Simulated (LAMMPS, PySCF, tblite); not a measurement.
# Bulk modulus B0 of 3C-SiC: levels of theory against measurement

Reference value: 229 GPa (measured, 0 K value with the zero-point phonon effect removed; as tabulated in Mejia-Rodriguez and Trickey (2018), arXiv:1807.09216).

```csv
level (code),value (GPa),cell (Å³/atom),error (%)
MEAM SiC.meam (LAMMPS),211,10.36,-7.9
Tersoff SiC_Erhart-Albe.tersoff (LAMMPS),224,10.36,-2.2
GFN1-xTB (tblite),205,11.27,-10.5
PBE (PySCF),213 ± 6,10.54,-7.0
PBE0 (PySCF),231 ± 7,10.22,+0.9
Hartree–Fock (PySCF),246 ± 7,10.39,+7.4
MP2 (PySCF),233 ± 7,10.27,+1.7
```

Once the reference is moved by up to 1.7 % (a margin picked here for doubts on the reference and the settings) and values within 1.7 % count as equal, the nearest can be PBE0 (+0.9 %), MP2 (+1.7 %) or Tersoff SiC_Erhart-Albe.tersoff (-2.2 %). By the same margin the farthest can be GFN1-xTB (-10.5 %) or Hartree–Fock (+7.4 %). Within 5 %: Tersoff SiC_Erhart-Albe.tersoff, PBE0, MP2.

A ± on a computed value is a rough bar: the spread of its extrapolation, a floor set from checks against published values, or a statistical error. GFN1-xTB: the method was fitted mainly to molecules. GFN1-xTB: the run uses a supercell at the zone centre in place of a k mesh. Each level is taken at its own relaxed cell.

Empirical potentials (MEAM SiC.meam, Tersoff SiC_Erhart-Albe.tersoff) are fitted to chosen data: where that held the value shown, agreement is built in, and what lay outside the fit can be far off.

Differences are worked out from the printed values.
